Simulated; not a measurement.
Given:

InSb:
```cif
data_In4Sb4
_chemical_formula_sum 'Sb4 In4'
_space_group_name_H-M_alt 'F-43m'
_space_group_IT_number 216
_space_group_name_Hall 'F -4 2 3'
_cell_length_a 6.55606
_cell_length_b 6.55606
_cell_length_c 6.55606
_cell_angle_alpha 90.000
_cell_angle_beta 90.000
_cell_angle_gamma 90.000
loop_
_atom_site_label
_atom_site_type_symbol
_atom_site_symmetry_multiplicity
_atom_site_Wyckoff_symbol
_atom_site_fract_x
_atom_site_fract_y
_atom_site_fract_z
_atom_site_occupancy
Sb1 Sb 4 c 0.25000 0.25000 0.25000 1
In1 In 4 a 0.00000 0.00000 0.00000 1
```
(The calculation used a cell of 2 atoms; values per cell refer to that cell.)

This is the r²SCAN-relaxed structure.

**Question.** All from the unnamed program at the r²SCAN level (PAW), unless another level is named. Predict the electronic character.

**Answer.** no gap, with almost no states at the Fermi level (zero-gap or semimetallic).

**Question.** And the formation energy from the elements (no fitted shifts)?

**Answer.** -0.25 eV/atom.

**Question.** Next, the HSE06 gap on the r²SCAN cell?

**Answer.** 0.26 eV (a hybrid on a coarse mesh can open a false gap in a semimetal).

**Question.** And the gap with spin–orbit coupling?

**Answer.** none (metallic).

Symmetry was held in the r²SCAN relaxation; of distortions, only those at the zone centre were tested. The measured gap is 0.26 eV (E0, Γ; static lattice; as given in arXiv:2302.06325), which this level misses. The references are the lowest solids computed at this level, not always the standard phases. Spin–orbit coupling is left out wherever it is not named.

Potentials: the later of the program's two PAW sets.
